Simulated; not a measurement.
Ge (diamond): measured values beside static-lattice DFT from the program (plane waves, PAW), each functional on its own relaxed cell.

Basis and source of the measured values:
- a, V: static lattice; 0 K; static lattice: zero-point anharmonic expansion removed; as given in Daniel Mejia-Rodriguez, S. B. Trickey, Physical review. B. (2018), arXiv:1807.09216
- B₀: static lattice; 0 K; low-temperature value with the zero-point effect removed; as given in arXiv:2110.11888
- gap: static lattice; measured zero-point renormalisation of 52 meV added back; as given in Anna Miglio, Véronique Brousseau-Couture, Emile Godbout et al., npj Computational Materials (2020), arXiv:2011.12765
- K_Hill, G_Hill: temperature not stated; as given in Cormac Toher, Corey Oses, Jose J. Plata et al., Physical Review Materials (2017), arXiv:1611.05714
- C11, C12, C44: 0 K or low temperature; as given in arXiv:2110.11888

| quantity | measured | LDA | PBE | PBE+D3(BJ) | PBEsol | r²SCAN | r²SCAN+D4 |
|---|---|---|---|---|---|---|---|
| a (Å) | ? | 5.622 | 5.761 | 5.700 | 5.676 | 5.673 | 5.656 |
| V (Å³/atom) | ? | 22.21 | 23.90 | 23.15 | 22.86 | 22.83 | 22.61 |
| B₀ (GPa) | ? | 71.7 | 58.6 | 62.4 | 67.2 | 70.7 | 72.5 |
| gap (eV) | ? | 0.00 | 0.00 | 0.00 | 0.00 | 0.36 | 0.46 |
| K_Hill (GPa) | ? | 71.7 | 58.9 | 64.7 | 67.3 | 71.8 | 73.6 |
| G_Hill (GPa) | ? | 50.1 | 44.3 | 46.8 | 47.4 | 55.6 | 56.2 |
| C11 (GPa) | ? | 121 | 103 | 111 | 114 | 127 | 129 |
| C12 (GPa) | ? | 47.1 | 36.7 | 41.8 | 43.8 | 44.0 | 45.7 |
| C44 (GPa) | ? | 61.5 | 53.6 | 57.6 | 57.9 | 67.5 | 68.5 |

Question: Fill in the missing entries.

Answer: 
- a (Å), measured: 5.644
- V (Å³/atom), measured: 22.47
- B₀ (GPa), measured: 77.3
- gap (eV), measured: 0.79
- K_Hill (GPa), measured: 75.8
- G_Hill (GPa), measured: 55.3
- C11 (GPa), measured: 131
- C12 (GPa), measured: 49.0
- C44 (GPa), measured: 68.0

Errors where the measurement is reduced to the static lattice: a: LDA -0.4 %, PBE 2.1 %, PBE+D3(BJ) 1.0 %, PBEsol 0.6 %, r²SCAN 0.5 %, r²SCAN+D4 0.2 %; V: LDA -1.2 %, PBE 6.3 %, PBE+D3(BJ) 3.0 %, PBEsol 1.7 %, r²SCAN 1.6 %, r²SCAN+D4 0.6 %; B₀: LDA -7.2 %, PBE -24.1 %, PBE+D3(BJ) -19.3 %, PBEsol -13.1 %, r²SCAN -8.5 %, r²SCAN+D4 -6.2 %; gap: LDA -100.0 %, PBE -100.0 %, PBE+D3(BJ) -100.0 %, PBEsol -100.0 %, r²SCAN -54.1 %, r²SCAN+D4 -42.5 %.

Where the basis is not the static lattice, differences also hold thermal and zero-point effects, which the calculations leave out.

All cells were relaxed under the symmetry of their starts (and spin orders); stability against distortions was not tested throughout. Spin–orbit coupling is left out wherever it is not named.

Potentials: the later of the program's two PAW sets.

The program is a plane-wave DFT code.
